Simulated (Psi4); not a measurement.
**C2H6O (dimethyl ether): M06-L/cc-pVDZ**

What is the energy change on altering one bond length of C2H6O (dimethyl ether) at M06-L/cc-pVDZ? 

The calculation is run with Psi4 1.11.

**What was measured.**

NIST CCCBDB quotes, for the gas: dipole moment 1.3 D.

The results are compared with them further down.

## Step 1: The system as given

The species is C2H6O (9 atoms), meant as a singlet with charge 0. SMILES: `COC`. The coordinates come from a PBE0-D4/def2-TZVP relaxation.

Bond lengths: C1–O2 1.399 Å, O2–C3 1.399 Å, C1–H4 1.100 Å, C1–H5 1.090 Å, C1–H6 1.100 Å, C3–H7 1.100 Å, C3–H8 1.090 Å, C3–H9 1.100 Å. Some angles: C1–O2–C3 112.1°, O2–C1–H4 111.6°, O2–C1–H5 107.7°, O2–C1–H6 111.6°, O2–C3–H7 111.6°, O2–C3–H8 107.7°, O2–C3–H9 111.6°, H4–C1–H5 108.9°, H4–C1–H6 108.2°, H5–C1–H6 108.9°.

## Step 2: The energy at M06-L/cc-pVDZ

File c2h6o.xyz:

```xyz
9
C2H6O
C     -0.413190     0.872670    -0.645330
O      0.563380    -0.127830    -0.595980
C      0.479050    -0.887610     0.575660
H     -1.427650     0.449000    -0.618190
H     -0.283130     1.417120    -1.580990
H     -0.312930     1.577090     0.193180
H     -0.493490    -1.394000     0.659910
H      1.266920    -1.640470     0.540090
H      0.621040    -0.265980     1.471640
```

File job.py:

```python
import psi4

psi4.set_memory('1600 MB')
psi4.set_num_threads(1)
psi4.core.set_output_file('c2h6o.out', False)

with open('c2h6o.xyz') as f:
    atoms = ''.join(f.readlines()[2:])
geom = psi4.geometry('0 1\n' + atoms + 'symmetry c1')

psi4.set_options({
    'basis': 'cc-pVDZ',
    'puream': True,
    'e_convergence': 1e-09,
    'd_convergence': 1e-08,
    'scf_type': 'pk',
    'dft_radial_points': 99,
    'dft_spherical_points': 590,
})

e_tot, wfn = psi4.energy('m06-l', molecule=geom, return_wfn=True)
psi4.oeprop(wfn, 'MAYER_INDICES', 'DIPOLE', 'MULLIKEN_CHARGES')
print(f'total energy {e_tot:.8f} hartree = {e_tot * 27.211386:.5f} eV')
for k, v in sorted(psi4.core.scalar_variables().items()):
    print(f'{k:45s} {v:18.10f}')
```

Launch:

```console
$ python job.py
```

c2h6o.out:

```text
=> Loading Basis Set <=

    Name: CC-PVDZ
    Role: ORBITAL
    Keyword: BASIS

         ---------------------------------------------------------
                                   SCF
                              RKS Reference
                        1 Threads,   1525 MiB Core
         ---------------------------------------------------------

  ==> Geometry <==

    Molecular point group: c1
    Full point group: C1

    Geometry (in Angstrom), charge = 0, multiplicity = 1:

       Center              X                  Y                   Z               Mass
    ------------   -----------------  -----------------  -----------------  -----------------
         C           -0.612299467272     0.917846989305    -0.434699075299    12.000000000000
         O            0.364270532728    -0.082653010695    -0.385349075299    15.994914619570
         C            0.279940532728    -0.842433010695     0.786290924701    12.000000000000
         H           -1.626759467272     0.494176989305    -0.407559075299     1.007825032230
         H           -0.482239467272     1.462296989305    -1.370359075299     1.007825032230
         H           -0.512039467272     1.622266989305     0.403810924701     1.007825032230
         H           -0.692599467272    -1.348823010695     0.870540924701     1.007825032230
         H            1.067810532728    -1.595293010695     0.750720924701     1.007825032230
         H            0.421930532728    -0.220803010695     1.682270924701     1.007825032230

  Running in c1 symmetry.

  Rotational constants: A =      1.31760  B =      0.33953  C =      0.30078 [cm^-1]
  Rotational constants: A =  39500.71523  B =  10178.91714  C =   9017.04571 [MHz]
  Nuclear repulsion =   84.355496665087713

  Charge       = 0
  Multiplicity = 1
  Electrons    = 26
  Nalpha       = 13
  Nbeta        = 13

  ==> Algorithm <==

  SCF Algorithm Type is PK.
  DIIS enabled.
  MOM disabled.
  Fractional occupation disabled.
  Guess Type is SAD.
  Energy threshold   = 1.00e-09
  Density threshold  = 1.00e-08
  Integral threshold = 1.00e-12

  ==> Primary Basis <==

  Basis Set: CC-PVDZ
    Blend: CC-PVDZ
    Number of shells: 36
    Number of basis functions: 72
    Number of Cartesian functions: 75
    Spherical Harmonics?: true
    Max angular momentum: 2

  ==> DFT Potential <==

   => LibXC <=

    Version 7.1.2

   => Composite Functional: M06-L <=

    M06-L Meta-GGA XC Functional

    Deriv               =              1
    GGA                 =           TRUE
    Meta                =           TRUE

    Exchange Hybrid     =          FALSE
    MP2 Hybrid          =          FALSE

   => Exchange Functionals <=

    1.0000   XC_MGGA_X_M06_L

   => Correlation Functionals <=

    1.0000   XC_MGGA_C_M06_L

   => LibXC Density Thresholds  <==

    XC_MGGA_C_M06_L:  1.00E-12
    XC_MGGA_X_M06_L:  1.00E-15

   => Molecular Quadrature <=

    Radial Scheme          =       TREUTLER
    Pruning Scheme         =           NONE
    Nuclear Scheme         =       TREUTLER

    Blocking Scheme        =         OCTREE
    BS radius alpha        =              1
    Pruning alpha          =              1
    Radial Points          =             99
    Spherical Points       =            590
    Total Points           =         497277
    Total Blocks           =           3554
    Max Points             =            256
    Max Functions          =             72
    Weights Tolerance      =       1.00E-15

  ==> Integral Setup <==

  Using in-core PK algorithm.
   Calculation information:
      Number of atoms:                   9
      Number of AO shells:              36
      Number of primitives:             96
      Number of atomic orbitals:        75
      Number of basis functions:        72

      Integral cutoff                 1.00e-12
      Number of threads:                 1

  Performing in-core PK
  Using 6909012 doubles for integral storage.
  We computed 222002 shell quartets total.
  Whereas there are 222111 unique shell quartets.

  ==> DiskJK: Disk-Based J/K Matrices <==

    J tasked:                  Yes
    K tasked:                   No
    wK tasked:                  No
    Memory [MiB]:              205
    Schwarz Cutoff:          1E-12

  Cached 33.3% of DFT collocation blocks in 0.800 [GiB].

  Minimum eigenvalue in the overlap matrix is 1.3378444393E-02.
  Reciprocal condition number of the overlap matrix is 2.5330859483E-03.
    Using symmetric orthogonalization.

  ==> Pre-Iterations <==

  SCF Guess: Superposition of Atomic Densities via on-the-fly atomic UHF (no occupation information).

   -------------------------
    Irrep   Nso     Nmo
   -------------------------
     A         72      72
   -------------------------
    Total      72      72
   -------------------------

  ==> Iterations <==

                        Total Energy        Delta E     RMS |[F,P]|

   @RKS iter SAD:  -154.45988567428441   -1.54460e+02   0.00000e+00
   @RKS iter   1:  -154.77012968513105   -3.10244e-01   9.11300e-03 ADIIS/DIIS
   @RKS iter   2:  -154.59786162274474    1.72268e-01   1.22447e-02 ADIIS/DIIS
   @RKS iter   3:  -154.99812585583763   -4.00264e-01   1.72758e-03 ADIIS/DIIS
   @RKS iter   4:  -155.00377154638460   -5.64569e-03   6.52142e-04 ADIIS/DIIS
   @RKS iter   5:  -155.00460519938474   -8.33653e-04   6.98690e-05 DIIS
   @RKS iter   6:  -155.00461603496814   -1.08356e-05   1.90930e-05 DIIS
   @RKS iter   7:  -155.00461692126333   -8.86295e-07   4.03553e-06 DIIS
   @RKS iter   8:  -155.00461697027427   -4.90109e-08   8.71423e-07 DIIS
   @RKS iter   9:  -155.00461697273423   -2.45996e-09   5.45282e-08 DIIS
   @RKS iter  10:  -155.00461697274338   -9.15179e-12   6.41091e-09 DIIS
  Energy and wave function converged.

  ==> Post-Iterations <==

   Electrons on quadrature grid:
      Ntotal   =   26.0000001487 ; deviation = 1.487e-07

    Orbital Energies [Eh]
    ---------------------

    Doubly Occupied:

       1A    -18.970546     2A    -10.094645     3A    -10.094643
       4A     -1.008988     5A     -0.681176     6A     -0.598304
       7A     -0.440400     8A     -0.429013     9A     -0.427129
      10A     -0.355006    11A     -0.337398    12A     -0.279036
      13A     -0.214552

    Virtual:

      14A      0.074322    15A      0.118304    16A      0.118325
      17A      0.126513    18A      0.134416    19A      0.151120
      20A      0.156530    21A      0.226809    22A      0.417325
      23A      0.451627    24A      0.470959    25A      0.476743
      26A      0.504365    27A      0.572131    28A      0.601055
      29A      0.604864    30A      0.626779    31A      0.637525
      32A      0.653136    33A      0.683822    34A      0.844750
      35A      0.847557    36A      0.897675    37A      0.937849
      38A      0.973642    39A      1.159836    40A      1.193047
      41A      1.274271    42A      1.347572    43A      1.390388
      44A      1.400728    45A      1.513537    46A      1.560741
      47A      1.575503    48A      1.605690    49A      1.608475
      50A      1.641647    51A      1.683443    52A      1.690040
      53A      1.712211    54A      1.818381    55A      1.911371
      56A      1.992260    57A      2.053817    58A      2.090392
      59A      2.164705    60A      2.192048    61A      2.207175
      62A      2.409136    63A      2.433483    64A      2.446767
      65A      2.464378    66A      2.472924    67A      2.496803
      68A      2.982798    69A      3.031946    70A      3.095924
      71A      3.267983    72A      3.334007

    Final Occupation by Irrep:
              A
    DOCC [    13 ]
    NA   [    13 ]
    NB   [    13 ]

  @RKS Final Energy:  -155.00461697274338

   => Energetics <=

    Nuclear Repulsion Energy =             84.3554966650877134
    One-Electron Energy =                -376.6878526457456928
    Two-Electron Energy =                 159.0363619031987241
    DFT Exchange-Correlation Energy =     -21.7086228952841047
    Empirical Dispersion Energy =           0.0000000000000000
    VV10 Nonlocal Energy =                  0.0000000000000000
    Total Energy =                       -155.0046169727433778

Computation Completed

Properties will be evaluated at   0.000000,   0.000000,   0.000000 [a0]

Properties computed using the SCF density matrix

 Multipole Moments:

 ------------------------------------------------------------------------------------
     Multipole            Electronic (a.u.)      Nuclear  (a.u.)        Total (a.u.)
 ------------------------------------------------------------------------------------

 L = 1.  Multiply by 2.5417464519 to convert [e a0] to [Debye]
 Dipole X            :          1.4053298           -1.7080973           -0.3027674
 Dipole Y            :         -0.3188526            0.3875483            0.0686957
 Dipole Z            :         -1.4866499            1.8069260            0.3202761
 Magnitude           :                                                    0.4460538

 ------------------------------------------------------------------------------------

	total time  =         34 seconds =       0.57 minutes

Properties will be evaluated at   0.000000,   0.000000,   0.000000 [a0]
OEProp: No title given, name of density matrix used for the following properties is 'SCF density'

 Multipole Moments:

 ------------------------------------------------------------------------------------
     Multipole            Electronic (a.u.)      Nuclear  (a.u.)        Total (a.u.)
 ------------------------------------------------------------------------------------

 L = 1.  Multiply by 2.5417464519 to convert [e a0] to [Debye]
 Dipole X            :          1.4053298           -1.7080973           -0.3027674
 Dipole Y            :         -0.3188526            0.3875483            0.0686957
 Dipole Z            :         -1.4866499            1.8069260            0.3202761
 Magnitude           :                                                    0.4460538

 ------------------------------------------------------------------------------------
  Mulliken Charges: (a.u.)
   Center  Symbol    Alpha    Beta     Spin     Total
       1     C     2.95653  2.95653  0.00000  0.08694
       2     O     4.18739  4.18739  0.00000 -0.37477
       3     C     2.95653  2.95653  0.00000  0.08693
       4     H     0.48805  0.48805  0.00000  0.02390
       5     H     0.47368  0.47368  0.00000  0.05265
       6     H     0.48805  0.48805  0.00000  0.02391
       7     H     0.48805  0.48805  0.00000  0.02390
       8     H     0.47368  0.47368  0.00000  0.05265
       9     H     0.48805  0.48805  0.00000  0.02390

   Total alpha = 13.00000, Total beta = 13.00000, Total charge = -0.00000

  Mayer Bond Indices:

  Irrep: 1 Size: 9 x 9

                 1                   2                   3                   4                   5

    1     0.00000000000000     1.02259766205237     0.01860816532893     0.96033958488266     0.97997033367212
    2     1.02259766205237     0.00000000000000     1.02260049985692     0.01838332155063     0.00269285982607
    3     0.01860816532893     1.02260049985692     0.00000000000000     0.00047668983457     0.00997827754873
    4     0.96033958488266     0.01838332155063     0.00047668983457     0.00000000000000    -0.00335196605065
    5     0.97997033367212     0.00269285982607     0.00997827754873    -0.00335196605065     0.00000000000000
    6     0.96033975029075     0.01838196204249     0.00047402711049    -0.00668909725397    -0.00335234762472
    7     0.00047394121133     0.01838240499610     0.96033929376855     0.01062848919360     0.00026558883237
    8     0.00997841732105     0.00269285437383     0.97997019951143     0.00026597919911     0.00324696857619
    9     0.00047668312893     0.01838355205156     0.96033917942600    -0.00027070341794     0.00026601872237

                 6                   7                   8                   9

    1     0.96033975029075     0.00047394121133     0.00997841732105     0.00047668312893
    2     0.01838196204249     0.01838240499610     0.00269285437383     0.01838355205156
    3     0.00047402711049     0.96033929376855     0.97997019951143     0.96033917942600
    4    -0.00668909725397     0.01062848919360     0.00026597919911    -0.00027070341794
    5    -0.00335234762472     0.00026558883237     0.00324696857619     0.00026601872237
    6     0.00000000000000    -0.00026921013771     0.00026562968115     0.01062577805270
    7    -0.00026921013771     0.00000000000000    -0.00335226865944    -0.00668912836487
    8     0.00026562968115    -0.00335226865944     0.00000000000000    -0.00335217477897
    9     0.01062577805270    -0.00668912836487    -0.00335217477897     0.00000000000000

  Atomic Valences:

 #  #
 Irrep: 1
      1:    3.952784537888155
      2:    2.124115116749965
      3:    3.952786332385630
      4:    0.979782297938017
      5:    0.989715733502474
      6:    0.979776492161187
      7:    0.979779110839934
      8:    0.989715605224360
      9:    0.979779204819789
```

The script printed:

```text
total energy -155.00461697 hartree = -4217.89046 eV
CURRENT ENERGY                                   -155.0046169727
CURRENT REFERENCE ENERGY                         -155.0046169727
DD SOLVATION ENERGY                                 0.0000000000
DFT FUNCTIONAL TOTAL ENERGY                      -155.0046169727
DFT TOTAL ENERGY                                 -155.0046169727
DFT VV10 ENERGY                                     0.0000000000
DFT XC ENERGY                                     -21.7086228953
GRID ELECTRONS ALPHA                               13.0000000744
GRID ELECTRONS BETA                                13.0000000744
GRID ELECTRONS TOTAL                               26.0000001487
NUCLEAR REPULSION ENERGY                           84.3554966651
ONE-ELECTRON ENERGY                              -376.6878526457
PCM POLARIZATION ENERGY                             0.0000000000
PE ENERGY                                           0.0000000000
SCF ITERATION ENERGY                             -155.0046169727
SCF ITERATIONS                                     10.0000000000
SCF TOTAL ENERGY                                 -155.0046169727
TWO-ELECTRON ENERGY                               159.0363619032
XC GRID RADIAL POINTS                              99.0000000000
XC GRID SPHERICAL POINTS                          590.0000000000
XC GRID TOTAL POINTS                           497277.0000000000
```

It took 35 s on 1 thread of Intel Xeon at 2.70GHz, shared host; peak memory 1.1 GiB.

(Part 1 of 2 ends here.)
